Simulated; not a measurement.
# AlC (quartet): correlated methods under varied settings at distance Al1–C2 = 2.172 Å

What do other methods and options give for AlC (quartet) at this geometry, and how long do they take?

Program: an electronic-structure code, Gaussian basis. Level of theory: the settings change from run to run. These are calculated values, not measurements.

10 further runs of the same task are left out: 1 for a mislabelled method, 7 that didn't finish, 2 set aside as unsound or not needed.

### Step 1. What is computed

The geometry derives from a PBE0/def2-TZVP stationary point (not a proven minimum). One bond is set to the value named and the two fragments are kept rigid.

2 atoms, charge 0, spin multiplicity 4.

Atoms are counted from 1 here; the program's logs count them from 0.

Bond lengths: Al1–C2 2.172 Å.

### Step 2. CISD/6-31++G**

Input file in.yaml:

```yaml
crystal:
  periodic: [false, false, false]
  atoms:
    - {symbol: Al, position_ang: [0.000000, 0.000000, 0.000000]}
    - {symbol: C, position_ang: [0.000000, 0.000000, 2.172000]}
basis:
  gaussian: {orbitals: "6-31++G**"}
magnetization: {spin_polarized: false, initial_magnetization: 3}
correlation: {active_space: {ras: {orbitals: [2, 3, 31], electrons: 7, max_holes: 2, max_particles: 2}, fixed_orbitals: true}}
scf: {lower_state_search: off}
output: {forces: true}
```

On the command line:

```sh
$ dft run in.yaml --threads 1 --pin off --events-out ev --progress --plain --max-ram 2393MiB
```

The log of the run:

```text
Functional definition: HF
  name "HF"
  cite "Fock, Z. Phys. 61, 126 (1930) doi:10.1007/BF01340294"
  parent pbe
  exchange = exact_x
  correlation = 0
these checks for a lower state are left out or cut short: starts, cluster_reference, orbital_swaps, neighbouring_geometries, increment
348 factors; integrals over basis functions are off by at most 8.8e-4 eV
mean field evaluation 1: about -7607.5450 eV, gradient 9.8e0 eV
mean field evaluation 2: about -7607.5567 eV, gradient 9.8e0 eV
mean field evaluation 4: about -7608.7266 eV, gradient 3.8e0 eV
mean field evaluation 8: about -7608.9955 eV, gradient 1.1e0 eV
mean field evaluation 16: about -7609.0359 eV, gradient 1.2e-6 eV
mean field -7609.03589890 eV, -279.6269116949 hartree, gradient 2.1e-6 eV, S^2 3.750000; 0 other end points of the search recorded, 0 dependent functions left out
reference -7609.03589890 eV, -279.6269116949 hartree; 11, 8 occupied and 31, 34 virtual orbitals, 348 factors
state -7612.58776469 eV, -279.7574403549 hartree
the calculation of the forces begins
Total energy: -7612.58776469 eV, -279.7574403549 hartree
Atom 0 at     0.000000     0.000000     0.000000 Å, force     0.000000     0.000000     1.663342 eV/Å
Atom 1 at     0.000000     0.000000     2.172000 Å, force    -0.000000    -0.000000    -1.663342 eV/Å
Dipole moment:    -0.000000     0.000000    -0.544172 e Å
Checks for a lower state left out: starts, cluster_reference, orbital_swaps, neighbouring_geometries, increment
```

Wall time 3.8 s (1 thread of Arm Neoverse V1, shared host).

From the report: 14,411 determinants.

### Step 3. MRCISD+Q(3,4)/6-31G

Input file in.yaml:

```yaml
crystal:
  periodic: [false, false, false]
  atoms:
    - {symbol: Al, position_ang: [0.000000, 0.000000, 0.000000]}
    - {symbol: C, position_ang: [0.000000, 0.000000, 2.172000]}
basis:
  gaussian: {orbitals: 6-31G}
magnetization: {spin_polarized: false, initial_magnetization: 3}
correlation: {method: fic_mrcisd_q, electrons: outside_noble_gas, active_space: {window: {electrons: 3, orbitals: 4}}}
accuracy: high
```

Same command.

The log of the run, cut to the lines that bear on the results:

```text
Functional definition: HF
  name "HF"
  cite "Fock, Z. Phys. 61, 126 (1930) doi:10.1007/BF01340294"
  parent pbe
[...]
469 factors; integrals over basis functions are off by at most 3.2e-9 eV
[...]
mean field -7608.61158320 eV, -279.6113183806 hartree, gradient 3.8e-8 eV, S^2 3.750000; 6 other end points of the search recorded, 0 dependent functions left out
reference -7608.61158320 eV, -279.6113183806 hartree; 11, 8 occupied and 11, 14 virtual orbitals, 469 factors
state -7608.61158320 eV, -279.6113183806 hartree
contracted CI cycle   1: correlation 0.00000000 eV, 0.0000000000 hartree, residual 8.69e0 eV
contracted CI cycle   2: correlation -1.99099752 eV, -0.0731678093 hartree, residual 1.87e0 eV
contracted CI cycle   3: correlation -2.12443185 eV, -0.0780714306 hartree, residual 8.95e-1 eV
contracted CI cycle   4: correlation -2.15079349 eV, -0.0790402031 hartree, residual 3.42e-1 eV
[...]
contracted CI cycle  10: correlation -2.15742035 eV, -0.0792837356 hartree, residual 1.13e-3 eV
contracted CI cycle  11: correlation -2.15742040 eV, -0.0792837372 hartree, residual 3.84e-4 eV
contracted CI cycle  12: correlation -2.15742040 eV, -0.0792837374 hartree, residual 1.78e-4 eV
contracted CI cycle  13: correlation -2.15742040 eV, -0.0792837375 hartree, residual 6.66e-5 eV
contracted CI cycle  14: correlation -2.15742040 eV, -0.0792837375 hartree, residual 2.53e-5 eV
contracted CI cycle  15: correlation -2.15742040 eV, -0.0792837375 hartree, residual 8.94e-6 eV
contracted CI cycle  16: correlation -2.15742040 eV, -0.0792837375 hartree, residual 3.23e-6 eV
contracted CI cycle  17: correlation -2.15742040 eV, -0.0792837375 hartree, residual 9.87e-7 eV
contracted CI cycle  18: correlation -2.15742040 eV, -0.0792837375 hartree, residual 3.07e-7 eV
state -7608.61158320 eV, -279.6113183806 hartree; corrected -7610.98870223 eV, -279.6986758935 hartree
WARN: 1 active orbitals are nearly empty or full. The corrections depend on them more than the energy does, and are more stable in an active space without them
Total energy: -7610.98870223 eV, -279.6986758935 hartree
```

Run time: 0.9 s. Hardware: 1 thread of Arm Neoverse V1, shared host.

From the report: 2 determinants; active occupations 1.00, 1.00, 1.00, 0.00. The report marks this result as in doubt.

### Step 4. CASCI(7,5)/def2-SVP

Input file in.yaml:

```yaml
crystal:
  periodic: [false, false, false]
  atoms:
    - {symbol: Al, position_ang: [0.000000, 0.000000, 0.000000]}
    - {symbol: C, position_ang: [0.000000, 0.000000, 2.172000]}
basis:
  gaussian: {orbitals: def2-SVP}
magnetization: {spin_polarized: false, initial_magnetization: 3}
correlation: {active_space: {window: {electrons: 7, orbitals: 5}, fixed_orbitals: true, states: [{multiplicity: 4, weights: [1, 0.5, 1]}]}}
output: {forces: true}
```

Launched as before.

The log of the run, cut to the lines that bear on the results:

```text
Functional definition: HF
  name "HF"
  cite "Fock, Z. Phys. 61, 126 (1930) doi:10.1007/BF01340294"
  parent pbe
[...]
514 factors; integrals over basis functions are off by at most 1.2e-7 eV
[...]
mean field -7606.25683732 eV, -279.5247830654 hartree, gradient 2.2e-6 eV, S^2 3.750000; 3 other end points of the search recorded, 0 dependent functions left out
reference -7606.25683732 eV, -279.5247830654 hartree; 11, 8 occupied and 21, 24 virtual orbitals, 514 factors
state -7606.25683732 eV, -279.5247830654 hartree
state -7599.50525997 eV, -279.2766671742 hartree
state -7599.13522082 eV, -279.2630684863 hartree
[...]
Total energy: -7602.05787525 eV, -279.3704740555 hartree
Atom 0 at     0.000000     0.000000     0.000000 Å, force     0.000000    -0.000000     3.184580 eV/Å
Atom 1 at     0.000000     0.000000     2.172000 Å, force     0.000000    -0.000000    -3.184580 eV/Å
Dipole moment:    -0.000000    -0.000000    -0.968947 e Å
```

It took 0.45 s on 1 thread of Arm Neoverse V1, shared host.

From the report: 3 determinants; active occupations (of the averaged states) 2.00, 1.40, 1.40, 1.20, 1.00.

### Step 5. CCSDT(Q) on ROHF/6-31G*

Input file in.yaml:

```yaml
crystal:
  periodic: [false, false, false]
  atoms:
    - {symbol: Al, position_ang: [0.000000, 0.000000, 0.000000]}
    - {symbol: C, position_ang: [0.000000, 0.000000, 2.172000]}
basis:
  gaussian: {orbitals: "6-31G*"}
magnetization: {spin_polarized: false, initial_magnetization: 3}
hamiltonian: {pseudopotentials: {relativity: none}}
correlation: {method: ccsdt_q, electrons: valence}
scf: {lower_state_search: off}
```

The command is unchanged.

The log of the run, cut to the lines that bear on the results:

```text
Functional definition: HF
  name "HF"
  cite "Fock, Z. Phys. 61, 126 (1930) doi:10.1007/BF01340294"
  parent pbe
[...]
547 factors; integrals over basis functions are off by at most 1.3e-7 eV
[...]
mean field -7608.91955920 eV, -279.6226362898 hartree, gradient 1.1e-6 eV, S^2 3.750000; 0 other end points of the search recorded, 0 dependent functions left out
6 core orbitals not correlated: weight in the atoms' cores, before any rotation towards them, 1.000 or more for the frozen orbitals, at most 0.000 for the correlated occupied ones
reference -7608.91955920 eV, -279.6226362898 hartree; 5, 2 occupied and 23, 26 virtual orbitals, 547 factors
second order -2.78643154 eV of doubles, -0.02912527 eV of singles
cycle   1  -3.32110148 eV  change   -5.1e-1 eV  update   8.6e-2
[...]
cycle  19  -3.81500180 eV  change   -6.8e-7 eV  update   5.6e-7
perturbative correction -0.00843771 eV, -0.0003100802 hartree
Total energy: -7612.74299871 eV, -279.7631451001 hartree
Checks for a lower state left out: stability, starts, cluster_reference, orbital_swaps, neighbouring_geometries, increment
```

It took 3.8 s on 1 thread of Arm Neoverse V1, shared host.

From the report: correlation -3.8234 eV; T1 0.053; largest double amplitude 0.09.

### Step 6. MRCISD+Q(relaxed)(5,8)/def2-SVP

Input file in.yaml:

```yaml
crystal:
  periodic: [false, false, false]
  atoms:
    - {symbol: Al, position_ang: [0.000000, 0.000000, 0.000000]}
    - {symbol: C, position_ang: [0.000000, 0.000000, 2.172000]}
basis:
  gaussian: {orbitals: def2-SVP}
magnetization: {spin_polarized: false, initial_magnetization: 3}
correlation: {method: fic_mrcisd_q_relaxed, electrons: outside_noble_gas, active_space: {window: {electrons: 5, orbitals: 8}}}
```

Same command.

The log of the run, cut to the lines that bear on the results:

```text
Functional definition: HF
  name "HF"
  cite "Fock, Z. Phys. 61, 126 (1930) doi:10.1007/BF01340294"
  parent pbe
[...]
302 factors; integrals over basis functions are off by at most 8.4e-4 eV
[...]
mean field -7606.25681595 eV, -279.5247822800 hartree, gradient 2.5e-6 eV, S^2 3.750000; 2 other end points of the search recorded, 0 dependent functions left out
reference -7606.25681595 eV, -279.5247822800 hartree; 11, 8 occupied and 21, 24 virtual orbitals, 302 factors
state -7607.52601327 eV, -279.5714244214 hartree
contracted CI cycle   1: correlation 0.00000000 eV, 0.0000000000 hartree, residual 1.08e1 eV
contracted CI cycle   2: correlation -2.05014183 eV, -0.0753413226 hartree, residual 2.69e0 eV
contracted CI cycle   3: correlation -2.24540778 eV, -0.0825172138 hartree, residual 1.49e0 eV
contracted CI cycle   4: correlation -2.30391056 eV, -0.0846671515 hartree, residual 9.10e-1 eV
[...]
contracted CI cycle   5: correlation -2.53356425 eV, -0.0931067688 hartree, residual 2.55e-1 eV
contracted CI cycle   6: correlation -2.53524438 eV, -0.0931685123 hartree, residual 1.32e-1 eV
contracted CI cycle   7: correlation -2.53570370 eV, -0.0931853921 hartree, residual 6.64e-2 eV
contracted CI cycle   8: correlation -2.53582121 eV, -0.0931897107 hartree, residual 3.40e-2 eV
contracted CI cycle   9: correlation -2.53584880 eV, -0.0931907244 hartree, residual 1.68e-2 eV
contracted CI cycle  10: correlation -2.53585522 eV, -0.0931909606 hartree, residual 7.52e-3 eV
contracted CI cycle  11: correlation -2.53585647 eV, -0.0931910065 hartree, residual 3.09e-3 eV
contracted CI cycle  12: correlation -2.53585668 eV, -0.0931910141 hartree, residual 1.29e-3 eV
state -7607.32833087 eV, -279.5641597273 hartree; corrected -7610.00959161 eV, -279.6626942421 hartree
state -7607.52601327 eV, -279.5714244214 hartree; corrected -7610.04717879 eV, -279.6640755451 hartree
[...]
Total energy: -7610.04717879 eV, -279.6640755451 hartree
```

Run time: 10 s. Hardware: 1 thread of Arm Neoverse V1, shared host.

From the report: 160 determinants; active occupations 1.97, 0.99, 0.99, 0.99, 0.02, 0.02, 0.02, 0.01.

### Step 7. CCSDT(Q)/B on UHF/6-31++G**

Input file in.yaml:

```yaml
crystal:
  periodic: [false, false, false]
  atoms:
    - {symbol: Al, position_ang: [0.000000, 0.000000, 0.000000]}
    - {symbol: C, position_ang: [0.000000, 0.000000, 2.172000]}
basis:
  gaussian: {orbitals: "6-31++G**"}
magnetization: {spin_polarized: true, initial_magnetization: 3}
correlation: {method: ccsdt_q_b, electrons: valence}
accuracy: high
```

The command is unchanged.

The log of the run, cut to the lines that bear on the results:

```text
Functional definition: HF
  name "HF"
  cite "Fock, Z. Phys. 61, 126 (1930) doi:10.1007/BF01340294"
  parent pbe
[...]
696 factors; integrals over basis functions are off by at most 3.4e-9 eV
[...]
mean field -7609.09477262 eV, -279.6290752640 hartree, gradient 8.8e-9 eV, S^2 3.760190; 7 other end points of the search recorded, 0 dependent functions left out
determinant -7609.09477262 eV, -279.6290752640 hartree, with singles and doubles -7612.71197755 eV, -279.7620050934 hartree
determinant -7606.14294916 eV, -279.5205977526 hartree, with singles and doubles -7609.74605348 eV, -279.6530093942 hartree
determinant -7606.04809048 eV, -279.5171117607 hartree, with singles and doubles -7609.51265726 eV, -279.6444322414 hartree
determinant -7605.96960483 eV, -279.5142274661 hartree, with singles and doubles -7609.81411364 eV, -279.6555105590 hartree
6 core orbitals not correlated: weight in the atoms' cores, before any rotation towards them, 1.000 or more for the frozen orbitals, at most 0.000 for the correlated occupied ones
reference -7609.09477262 eV, -279.6290752640 hartree; 5, 2 occupied and 31, 34 virtual orbitals, 696 factors
second order -2.82828989 eV of doubles, -0.00000000 eV of singles
cycle   1  -3.33257631 eV  change   -5.0e-1 eV  update   8.5e-2
[...]
cycle  31  -3.82603460 eV  change  -5.9e-10 eV  update  8.7e-10
perturbative correction -0.00825630 eV, -0.0003034133 hartree
Total energy: -7612.92906352 eV, -279.7699828556 hartree
```

Run time: 15 s. Hardware: 1 thread of Arm Neoverse V1, shared host.

From the report: ⟨S²⟩ of the determinant 3.760 (pure quartet: 3.75); correlation -3.8343 eV; T1 0.049; largest double amplitude 0.07.

### Step 8. All runs side by side

 † marks a result that the program doubts.

```csv
level,correlated,functions,energy (eV),time
CISD/6-31++G**,valence,42,-7612.5878,3.8 s
"MRCISD+Q(3,4)/6-31G †",outside noble gas,22,-7610.9887,0.9 s
"CASCI(7,5)/def2-SVP (mean of several states)",,32,-7602.0579,0.45 s
CCSDT(Q) on ROHF/6-31G*,valence,34,-7612.7430,3.8 s
"MRCISD+Q(relaxed)(5,8)/def2-SVP",outside noble gas,32,-7610.0472,10 s
CCSDT(Q)/B on UHF/6-31++G**,valence,42,-7612.9291,15 s
```

### Step 9. Results

| quantity | value |
| --- | --- |
| runs | 6 |
| quickest | CASCI(7,5)/def2-SVP (mean of several states), 0.45 s |
| slowest | CCSDT(Q)/B on UHF/6-31++G**, 15 s |

Total energies in different bases, with other cores or another treatment of relativity can't be set against each other. CCSDT(Q)/B on UHF/6-31++G** took 32 times as long as CASCI(7,5)/def2-SVP (mean of several states); the jobs differ in more than the method.
